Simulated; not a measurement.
**CHAl (singlet): one geometry, many settings at distance Al1–H3 = 5.391 Å**

What do other methods and options give for CHAl (singlet) at this geometry, and how long do they take?

The runs use an electronic-structure code, Gaussian basis; the settings change from run to run.

17 further runs of the same task are left out: 2 for a mislabelled method, 11 that didn't finish, 4 set aside as unsound or not needed.

## 1. The system

The geometry derives from a PBE0/def2-TZVP stationary point (not a proven minimum). One bond is set to the value named and the two fragments are kept rigid.

3 atoms, charge 0, spin multiplicity 1.

Atoms are counted from 1 here; the program's logs count them from 0.

Bond lengths: Al1–C2 1.924 Å.

## 2. CASCI(4,2)/6-31G

The input, in.yaml:

```yaml
crystal:
  periodic: [false, false, false]
  atoms:
    - {symbol: Al, position_ang: [0.000000, 0.000000, -1.155824]}
    - {symbol: C, position_ang: [0.000000, 0.000000, -3.079353]}
    - {symbol: H, position_ang: [0.000000, 0.000000, 4.235176]}
basis:
  gaussian: {orbitals: 6-31G}
correlation: {active_space: {window: {electrons: 4, orbitals: 2}, fixed_orbitals: true}}
output: {forces: true}
```

Started as:

```sh
$ dft run in.yaml --threads 1 --pin off --events-out ev --progress --plain --max-ram 2393MiB
```

The log of the run:

```text
Functional definition: HF
  name "HF"
  cite "Fock, Z. Phys. 61, 126 (1930) doi:10.1007/BF01340294"
  parent pbe
  exchange = exact_x
  correlation = 0
297 factors; integrals over basis functions are off by at most 2.8e-4 eV
mean field evaluation 1: about -7610.8217 eV, gradient 1.4e1 eV
mean field evaluation 2: about -7610.8223 eV, gradient 1.4e1 eV
mean field evaluation 4: about -7607.8186 eV, gradient 1.8e1 eV
mean field evaluation 8: about -7613.3067 eV, gradient 1.0e1 eV
mean field evaluation 16: about -7614.3645 eV, gradient 7.5e-7 eV
mean field evaluation 32: about -7610.6659 eV, gradient 5.9e-2 eV
mean field evaluation 64: about -7614.0522 eV, gradient 4.6e-1 eV
mean field evaluation 96: about -7614.3626 eV, gradient 1.4e-1 eV
mean field evaluation 128: about -7614.3691 eV, gradient 1.2e-1 eV
mean field evaluation 160: about -7613.9104 eV, gradient 7.2e0 eV
mean field -7614.36445801 eV, -279.8227326302 hartree, gradient 9.7e-7 eV, S^2 0.000000; 15 other end points of the search recorded, 0 dependent functions left out
reference -7614.36445801 eV, -279.8227326302 hartree; 10, 10 occupied and 14, 14 virtual orbitals, 297 factors
state -7614.36445801 eV, -279.8227326302 hartree
the calculation of the forces begins
Total energy: -7614.36445801 eV, -279.8227326302 hartree
Atom 0 at     0.000000     0.000000    -1.155824 Å, force    -0.000000    -0.000000     2.310588 eV/Å
Atom 1 at     0.000000     0.000000    -3.079353 Å, force     0.000000     0.000000    -1.811805 eV/Å
Atom 2 at     0.000000     0.000000     4.235176 Å, force    -0.000000    -0.000000    -0.498783 eV/Å
Dipole moment:    -0.000000     0.000000    -0.606388 e Å
```

Run time: 0.39 s. Hardware: 1 thread of Arm Neoverse V2, shared host.

From the report: 1 determinant; active occupations 2.00, 2.00. With so small a space the active step adds no correlation: the energy is the mean field's.

## 3. CCSD(T) on RHF/def2-SVP

in.yaml: that of step 2 with these lines changed.

```diff
@@ -7,4 +7,4 @@
 basis:
-  gaussian: {orbitals: 6-31G}
-correlation: {active_space: {window: {electrons: 4, orbitals: 2}, fixed_orbitals: true}}
-output: {forces: true}
+  gaussian: {orbitals: def2-SVP}
+magnetization: {spin_polarized: false}
+correlation: {method: ccsd_t, electrons: valence}
```

Launched as before.

The log of the run:

```text
Functional definition: HF
  name "HF"
  cite "Fock, Z. Phys. 61, 126 (1930) doi:10.1007/BF01340294"
  parent pbe
  exchange = exact_x
  correlation = 0
353 factors; integrals over basis functions are off by at most 9.7e-4 eV
mean field evaluation 1: about -7609.2449 eV, gradient 1.4e1 eV
mean field evaluation 2: about -7609.2467 eV, gradient 1.4e1 eV
mean field evaluation 4: about -7608.9607 eV, gradient 1.7e1 eV
mean field evaluation 8: about -7612.4329 eV, gradient 1.1e0 eV
mean field evaluation 16: about -7612.4411 eV, gradient 2.6e-6 eV
mean field evaluation 32: about -7612.4411 eV, gradient 1.9e-5 eV
mean field evaluation 64: about -7612.4411 eV, gradient 4.0e-2 eV
mean field evaluation 96: about -7612.0814 eV, gradient 1.2e0 eV
mean field evaluation 128: about -7612.4410 eV, gradient 1.7e-2 eV
mean field evaluation 160: about -7606.8785 eV, gradient 8.1e0 eV
mean field evaluation 192: about -7612.2452 eV, gradient 2.5e0 eV
mean field evaluation 224: about -7604.5573 eV, gradient 3.2e1 eV
mean field evaluation 256: about -7599.2008 eV, gradient 3.1e1 eV
mean field evaluation 288: about -7608.6017 eV, gradient 2.0e0 eV
mean field evaluation 320: about -7606.7958 eV, gradient 1.5e-1 eV
mean field evaluation 352: about -7611.5001 eV, gradient 9.2e0 eV
mean field evaluation 384: about -7607.8704 eV, gradient 2.9e1 eV
mean field evaluation 416: about -7592.1698 eV, gradient 4.1e1 eV
mean field evaluation 448: about -7612.0863 eV, gradient 1.9e-6 eV
mean field evaluation 480: about -7612.4411 eV, gradient 8.1e-3 eV
mean field evaluation 512: about -7603.2414 eV, gradient 5.0e-1 eV
mean field evaluation 544: about -7609.2752 eV, gradient 1.5e0 eV
mean field evaluation 576: about -7610.2930 eV, gradient 5.7e-1 eV
mean field -7612.44112277 eV, -279.7520513637 hartree, gradient 2.8e-6 eV, S^2 0.000000; 16 other end points of the search recorded, 0 dependent functions left out; unrestricted orbitals would lower it
mean field evaluation 608: about -7619.1425 eV, gradient 5.0e-4 eV
mean field evaluation 640: about -7611.9017 eV, gradient 1.4e-2 eV
mean field evaluation 672: about -7612.6579 eV, gradient 1.4e0 eV
mean field evaluation 704: about -7619.1376 eV, gradient 2.4e-1 eV
mean field evaluation 736: about -7612.4411 eV, gradient 5.8e-2 eV
mean field evaluation 768: about -7617.8819 eV, gradient 5.0e0 eV
mean field evaluation 800: about -7614.9605 eV, gradient 1.3e1 eV
mean field evaluation 832: about -7616.4197 eV, gradient 6.9e0 eV
mean field evaluation 864: about -7618.8978 eV, gradient 3.3e-4 eV
mean field evaluation 896: about -7618.9836 eV, gradient 1.1e-1 eV
mean field evaluation 928: about -7611.9017 eV, gradient 1.4e-2 eV
mean field evaluation 960: about -7611.8642 eV, gradient 1.8e0 eV
determinant -7612.44112277 eV, -279.7520513637 hartree, with singles and doubles -7620.08152361 eV, -280.0328309160 hartree
determinant -7612.44112205 eV, -279.7520513374 hartree, with singles and doubles -7620.08157456 eV, -280.0328327881 hartree
determinant -7612.10846759 eV, -279.7398265115 hartree, with singles and doubles -7619.93737315 eV, -280.0275334841 hartree
determinant -7612.08627670 eV, -279.7390110114 hartree, with singles and doubles -7619.93949331 eV, -280.0276113987 hartree
determinant -7611.90211736 eV, -279.7322432803 hartree, with singles and doubles -7619.82383437 eV, -280.0233610109 hartree
determinant -7610.29671871 eV, -279.6732459684 hartree, with no singles and doubles
determinant -7609.29747872 eV, -279.6365245760 hartree, with no singles and doubles
determinant -7612.44112277 eV, -279.7520513637 hartree, with singles and doubles -7621.14619439 eV, -280.0719568453 hartree
determinant -7612.44112205 eV, -279.7520513374 hartree, with singles and doubles -7621.14571386 eV, -280.0719391863 hartree
determinant -7612.10846759 eV, -279.7398265115 hartree, with singles and doubles -7621.19860201 eV, -280.0738827900 hartree
determinant -7612.08627670 eV, -279.7390110114 hartree, with singles and doubles -7621.12848005 eV, -280.0713058555 hartree
determinant -7611.90211736 eV, -279.7322432803 hartree, with singles and doubles -7621.20330980 eV, -280.0740557979 hartree
unrestricted determinant -7619.14253792 eV, -279.9983238284 hartree, S^2 2.2106
6 core orbitals not correlated: weight in the atoms' cores, before any rotation towards them, 1.000 or more for the frozen orbitals, at most 0.000 for the correlated occupied ones
reference -7611.90211736 eV, -279.7322432803 hartree; 4, 4 occupied and 27, 27 virtual orbitals, 353 factors
second order -10.26326811 eV of doubles, -0.00000000 eV of singles
cycle   1  -5.17936052 eV  change    -1.7e0 eV  update   1.8e-1
cycle   2  -6.24319736 eV  change    -1.1e0 eV  update   1.5e-1
cycle   3  -6.97624219 eV  change   -7.3e-1 eV  update   1.3e-1
cycle   4  -7.51440337 eV  change   -5.4e-1 eV  update   1.0e-1
cycle   5  -7.92171666 eV  change   -4.1e-1 eV  update   8.6e-2
cycle   6  -8.23375240 eV  change   -3.1e-1 eV  update   7.0e-2
cycle   7  -8.47353391 eV  change   -2.4e-1 eV  update   5.5e-2
cycle   8  -9.29976325 eV  change   -8.3e-1 eV  update   4.4e-2
cycle   9  -9.05092796 eV  change    2.5e-1 eV  update   1.1e-2
cycle  10  -9.12551344 eV  change   -7.5e-2 eV  update   1.6e-2
cycle  11  -9.29560977 eV  change   -1.7e-1 eV  update   1.2e-2
cycle  12  -9.31422615 eV  change   -1.9e-2 eV  update   4.6e-3
cycle  13  -9.28970860 eV  change    2.5e-2 eV  update   5.2e-3
cycle  14  -9.29026519 eV  change   -5.6e-4 eV  update   3.7e-3
cycle  15  -9.28897244 eV  change    1.3e-3 eV  update   3.3e-3
cycle  16  -9.29315247 eV  change   -4.2e-3 eV  update   3.1e-3
cycle  17  -9.28882182 eV  change    4.3e-3 eV  update   3.2e-3
cycle  18  -9.28884728 eV  change   -2.5e-5 eV  update   3.1e-3
cycle  19  -9.28854919 eV  change    3.0e-4 eV  update   3.1e-3
cycle  20  -9.28945982 eV  change   -9.1e-4 eV  update   3.1e-3
cycle  21  -9.28942896 eV  change    3.1e-5 eV  update   3.0e-3
cycle  22  -9.29142174 eV  change   -2.0e-3 eV  update   2.6e-3
cycle  23  -9.29581872 eV  change   -4.4e-3 eV  update   2.1e-3
cycle  24  -9.29618853 eV  change   -3.7e-4 eV  update   1.7e-3
cycle  25  -9.29466942 eV  change    1.5e-3 eV  update   1.4e-3
cycle  26  -9.29670237 eV  change   -2.0e-3 eV  update   9.4e-4
cycle  27  -9.29735145 eV  change   -6.5e-4 eV  update   7.6e-4
cycle  28  -9.29743645 eV  change   -8.5e-5 eV  update   6.9e-4
cycle  29  -9.29756557 eV  change   -1.3e-4 eV  update   6.3e-4
cycle  30  -9.29838889 eV  change   -8.2e-4 eV  update   6.0e-4
cycle  31  -9.29748594 eV  change    9.0e-4 eV  update   5.3e-4
cycle  32  -9.29752475 eV  change   -3.9e-5 eV  update   4.4e-4
cycle  33  -9.29946356 eV  change   -1.9e-3 eV  update   4.0e-4
cycle  34  -9.30063014 eV  change   -1.2e-3 eV  update   3.2e-4
cycle  35  -9.30076714 eV  change   -1.4e-4 eV  update   2.9e-4
cycle  36  -9.30057556 eV  change    1.9e-4 eV  update   2.7e-4
cycle  37  -9.30041593 eV  change    1.6e-4 eV  update   2.6e-4
cycle  38  -9.30029621 eV  change    1.2e-4 eV  update   2.5e-4
cycle  39  -9.30055387 eV  change   -2.6e-4 eV  update   2.2e-4
cycle  40  -9.30107372 eV  change   -5.2e-4 eV  update   1.9e-4
cycle  41  -9.30120847 eV  change   -1.3e-4 eV  update   1.3e-4
cycle  42  -9.30128697 eV  change   -7.8e-5 eV  update   1.1e-4
cycle  43  -9.30140455 eV  change   -1.2e-4 eV  update   9.5e-5
cycle  44  -9.30145964 eV  change   -5.5e-5 eV  update   8.5e-5
cycle  45  -9.30150700 eV  change   -4.7e-5 eV  update   7.6e-5
cycle  46  -9.30155314 eV  change   -4.6e-5 eV  update   6.7e-5
cycle  47  -9.30157503 eV  change   -2.2e-5 eV  update   6.0e-5
cycle  48  -9.30163111 eV  change   -5.6e-5 eV  update   5.4e-5
cycle  49  -9.30166174 eV  change   -3.1e-5 eV  update   4.4e-5
cycle  50  -9.30157409 eV  change    8.8e-5 eV  update   3.8e-5
cycle  51  -9.30143303 eV  change    1.4e-4 eV  update   3.3e-5
cycle  52  -9.30133405 eV  change    9.9e-5 eV  update   2.8e-5
cycle  53  -9.30128268 eV  change    5.1e-5 eV  update   2.5e-5
cycle  54  -9.30123554 eV  change    4.7e-5 eV  update   2.0e-5
cycle  55  -9.30123437 eV  change    1.2e-6 eV  update   1.7e-5
cycle  56  -9.30122952 eV  change    4.9e-6 eV  update   1.4e-5
cycle  57  -9.30121762 eV  change    1.2e-5 eV  update   1.3e-5
cycle  58  -9.30120611 eV  change    1.2e-5 eV  update   1.2e-5
cycle  59  -9.30119433 eV  change    1.2e-5 eV  update   1.1e-5
cycle  60  -9.30118203 eV  change    1.2e-5 eV  update   1.0e-5
cycle  61  -9.30117879 eV  change    3.2e-6 eV  update   1.0e-5
cycle  62  -9.30117981 eV  change   -1.0e-6 eV  update   9.8e-6
cycle  63  -9.30118397 eV  change   -4.2e-6 eV  update   9.7e-6
cycle  64  -9.30118436 eV  change   -3.9e-7 eV  update   9.4e-6
cycle  65  -9.30118537 eV  change   -1.0e-6 eV  update   9.2e-6
cycle  66  -9.30118542 eV  change   -4.2e-8 eV  update   9.2e-6
cycle  67  -9.30118431 eV  change    1.1e-6 eV  update   9.2e-6
cycle  68  -9.30118562 eV  change   -1.3e-6 eV  update   9.2e-6
cycle  69  -9.30118579 eV  change   -1.6e-7 eV  update   9.2e-6
cycle  70  -9.30118565 eV  change    1.4e-7 eV  update   9.2e-6
cycle  71  -9.30117050 eV  change    1.5e-5 eV  update   9.2e-6
cycle  72  -9.30116151 eV  change    9.0e-6 eV  update   9.0e-6
cycle  73  -9.30115780 eV  change    3.7e-6 eV  update   8.9e-6
cycle  74  -9.30115007 eV  change    7.7e-6 eV  update   8.9e-6
cycle  75  -9.30114955 eV  change    5.1e-7 eV  update   8.8e-6
cycle  76  -9.30114974 eV  change   -1.9e-7 eV  update   8.8e-6
cycle  77  -9.30114997 eV  change   -2.3e-7 eV  update   8.8e-6
cycle  78  -9.30114943 eV  change    5.4e-7 eV  update   8.8e-6
cycle  79  -9.30114979 eV  change   -3.6e-7 eV  update   8.8e-6
cycle  80  -9.30114838 eV  change    1.4e-6 eV  update   8.8e-6
cycle  81  -9.30114530 eV  change    3.1e-6 eV  update   8.8e-6
cycle  82  -9.30114086 eV  change    4.4e-6 eV  update   8.8e-6
cycle  83  -9.30113692 eV  change    3.9e-6 eV  update   8.7e-6
cycle  84  -9.30113606 eV  change    8.6e-7 eV  update   8.6e-6
cycle  85  -9.30114929 eV  change   -1.3e-5 eV  update   8.4e-6
cycle  86  -9.30117575 eV  change   -2.6e-5 eV  update   7.3e-6
cycle  87  -9.30118957 eV  change   -1.4e-5 eV  update   5.8e-6
cycle  88  -9.30119874 eV  change   -9.2e-6 eV  update   4.7e-6
cycle  89  -9.30119663 eV  change    2.1e-6 eV  update   3.6e-6
cycle  90  -9.30119507 eV  change    1.6e-6 eV  update   2.8e-6
cycle  91  -9.30119473 eV  change    3.4e-7 eV  update   2.6e-6
cycle  92  -9.30119569 eV  change   -9.6e-7 eV  update   2.2e-6
cycle  93  -9.30119631 eV  change   -6.2e-7 eV  update   2.0e-6
perturbative correction -1.60167441 eV, -0.0588604490 hartree
WARN: the results are in doubt because among natural orbitals the method converges to other amplitudes
Total energy: -7622.80498808 eV, -280.1329163892 hartree
In doubt: among natural orbitals the method converges to other amplitudes
```

It took 4 s on 1 thread of Arm Neoverse V2, shared host.

From the report: correlation -10.9029 eV; T1 0.102; largest double amplitude 0.95. The program marks this result as in doubt; its last lines say why.

## 4. HF/6-31G

in.yaml: that of step 3 with these lines changed.

```diff
@@ -7,4 +7,7 @@
 basis:
-  gaussian: {orbitals: def2-SVP}
+  gaussian: {orbitals: 6-31G}
 magnetization: {spin_polarized: false}
-correlation: {method: ccsd_t, electrons: valence}
+hamiltonian: {xc: hf}
+accuracy: high
+scf: {lower_state_search: light}
+output: {forces: true, orbitals: {seedname: orbitals}}
```

The command is unchanged.

The log of the run:

```text
Functional definition: HF
  name "HF"
  cite "Fock, Z. Phys. 61, 126 (1930) doi:10.1007/BF01340294"
  parent pbe
  exchange = exact_x
  correlation = 0
516 factors; integrals over basis functions are off by at most 3.3e-9 eV
mean field evaluation 1: about -7610.8211 eV, gradient 1.4e1 eV
mean field evaluation 2: about -7610.8220 eV, gradient 1.4e1 eV
mean field evaluation 4: about -7607.8197 eV, gradient 1.8e1 eV
mean field evaluation 8: about -7613.3085 eV, gradient 1.0e1 eV
mean field evaluation 16: about -7614.3645 eV, gradient 1.4e-8 eV
mean field evaluation 32: about -7610.1949 eV, gradient 1.2e1 eV
mean field evaluation 64: about -7614.3514 eV, gradient 1.1e0 eV
mean field evaluation 96: about -7614.0502 eV, gradient 2.1e-1 eV
mean field evaluation 128: about -7614.0595 eV, gradient 5.4e-3 eV
mean field evaluation 160: about -7614.3645 eV, gradient 4.4e-8 eV
mean field -7614.36449178 eV, -279.8227338711 hartree, gradient 1.0e-8 eV, S^2 0.000000; 5 other end points of the search recorded, 0 dependent functions left out
the calculation of the forces begins
reference -7614.36449178 eV, -279.8227338711 hartree; 10, 10 occupied and 14, 14 virtual orbitals, 516 factors
Total energy: -7614.36449178 eV, -279.8227338711 hartree
Atom 0 at     0.000000     0.000000    -1.155824 Å, force     0.000000     0.000000     2.310281 eV/Å
Atom 1 at     0.000000     0.000000    -3.079353 Å, force    -0.000000     0.000000    -1.811538 eV/Å
Atom 2 at     0.000000     0.000000     4.235176 Å, force     0.000000     0.000000    -0.498742 eV/Å
Dipole moment:    -0.000000     0.000000    -0.606375 e Å
```

It took 0.48 s on 1 thread of Arm Neoverse V2, shared host.

## 5. MRCISD+Q(6,6)/6-31G

The input, in.yaml:

```yaml
crystal:
  periodic: [false, false, false]
  atoms:
    - {symbol: Al, position_ang: [0.000000, 0.000000, -1.155824]}
    - {symbol: C, position_ang: [0.000000, 0.000000, -3.079353]}
    - {symbol: H, position_ang: [0.000000, 0.000000, 4.235176]}
basis:
  gaussian: {orbitals: 6-31G}
correlation: {method: fic_mrcisd_q, electrons: outside_noble_gas, active_space: {window: {electrons: 6, orbitals: 6}}}
```

Same command.

The log of the run:

```text
Functional definition: HF
  name "HF"
  cite "Fock, Z. Phys. 61, 126 (1930) doi:10.1007/BF01340294"
  parent pbe
  exchange = exact_x
  correlation = 0
297 factors; integrals over basis functions are off by at most 2.8e-4 eV
mean field evaluation 1: about -7610.8217 eV, gradient 1.4e1 eV
mean field evaluation 2: about -7610.8223 eV, gradient 1.4e1 eV
mean field evaluation 4: about -7607.8186 eV, gradient 1.8e1 eV
mean field evaluation 8: about -7613.3067 eV, gradient 1.0e1 eV
mean field evaluation 16: about -7614.3645 eV, gradient 7.5e-7 eV
mean field evaluation 32: about -7610.6659 eV, gradient 5.9e-2 eV
mean field evaluation 64: about -7614.0522 eV, gradient 4.6e-1 eV
mean field evaluation 96: about -7614.3626 eV, gradient 1.4e-1 eV
mean field evaluation 128: about -7614.3691 eV, gradient 1.2e-1 eV
mean field evaluation 160: about -7613.9104 eV, gradient 7.2e0 eV
mean field -7614.36445801 eV, -279.8227326302 hartree, gradient 9.7e-7 eV, S^2 0.000000; 15 other end points of the search recorded, 0 dependent functions left out; unrestricted orbitals would lower it
reference -7614.36445801 eV, -279.8227326302 hartree; 10, 10 occupied and 14, 14 virtual orbitals, 297 factors
state -7621.64004993 eV, -280.0901057018 hartree
contracted CI cycle   1: correlation 0.00000000 eV, 0.0000000000 hartree, residual 8.33e0 eV
contracted CI cycle   2: correlation -1.60301374 eV, -0.0589096685 hartree, residual 1.89e0 eV
contracted CI cycle   3: correlation -1.70697156 eV, -0.0627300479 hartree, residual 7.06e-1 eV
contracted CI cycle   4: correlation -1.72218730 eV, -0.0632892160 hartree, residual 2.91e-1 eV
contracted CI cycle   5: correlation -1.72454208 eV, -0.0633757527 hartree, residual 1.28e-1 eV
contracted CI cycle   6: correlation -1.72495825 eV, -0.0633910464 hartree, residual 4.71e-2 eV
contracted CI cycle   7: correlation -1.72502049 eV, -0.0633933338 hartree, residual 1.50e-2 eV
contracted CI cycle   8: correlation -1.72502735 eV, -0.0633935858 hartree, residual 5.61e-3 eV
contracted CI cycle   9: correlation -1.72502827 eV, -0.0633936197 hartree, residual 1.97e-3 eV
contracted CI cycle  10: correlation -1.72502838 eV, -0.0633936237 hartree, residual 6.74e-4 eV
state -7621.64004993 eV, -280.0901057018 hartree; corrected -7623.48385215 eV, -280.1578641835 hartree
state -7620.86343724 eV, -280.0615657119 hartree
contracted CI cycle   1: correlation 0.00000000 eV, 0.0000000000 hartree, residual 8.19e0 eV
contracted CI cycle   2: correlation -1.63957393 eV, -0.0602532307 hartree, residual 2.16e0 eV
contracted CI cycle   3: correlation -1.77963125 eV, -0.0654002421 hartree, residual 7.92e-1 eV
contracted CI cycle   4: correlation -1.79998229 eV, -0.0661481291 hartree, residual 4.03e-1 eV
contracted CI cycle   5: correlation -1.80643109 eV, -0.0663851180 hartree, residual 2.53e-1 eV
contracted CI cycle   6: correlation -1.80924042 eV, -0.0664883592 hartree, residual 1.78e-1 eV
contracted CI cycle   7: correlation -1.81092299 eV, -0.0665501924 hartree, residual 1.52e-1 eV
contracted CI cycle   8: correlation -1.81215778 eV, -0.0665955701 hartree, residual 1.33e-1 eV
contracted CI cycle   9: correlation -1.81297163 eV, -0.0666254784 hartree, residual 9.92e-2 eV
contracted CI cycle  10: correlation -1.81338390 eV, -0.0666406292 hartree, residual 6.78e-2 eV
contracted CI cycle  11: correlation -1.81356077 eV, -0.0666471289 hartree, residual 4.71e-2 eV
contracted CI cycle  12: correlation -1.81363888 eV, -0.0666499996 hartree, residual 3.02e-2 eV
contracted CI cycle  13: correlation -1.81368112 eV, -0.0666515517 hartree, residual 2.20e-2 eV
contracted CI cycle  14: correlation -1.81369970 eV, -0.0666522347 hartree, residual 1.16e-2 eV
contracted CI cycle  15: correlation -1.81370376 eV, -0.0666523837 hartree, residual 4.91e-3 eV
contracted CI cycle  16: correlation -1.81370451 eV, -0.0666524115 hartree, residual 2.40e-3 eV
contracted CI cycle  17: correlation -1.81370469 eV, -0.0666524179 hartree, residual 1.27e-3 eV
state -7620.86343724 eV, -280.0615657119 hartree; corrected -7622.81558766 eV, -280.1333059164 hartree
state -7621.64004993 eV, -280.0901057018 hartree; corrected -7623.48385215 eV, -280.1578641835 hartree
the orbitals are reached from a further start. From the first start the search ends at -7620.86342729 eV, -280.0615653461 hartree
Total energy: -7623.48385215 eV, -280.1578641835 hartree
```

Run time: 2.3 s. Hardware: 1 thread of Arm Neoverse V2, shared host.

From the report: 104 determinants; active occupations 1.71, 1.70, 1.00, 1.00, 0.33, 0.25.

[end of part 1 of 2]
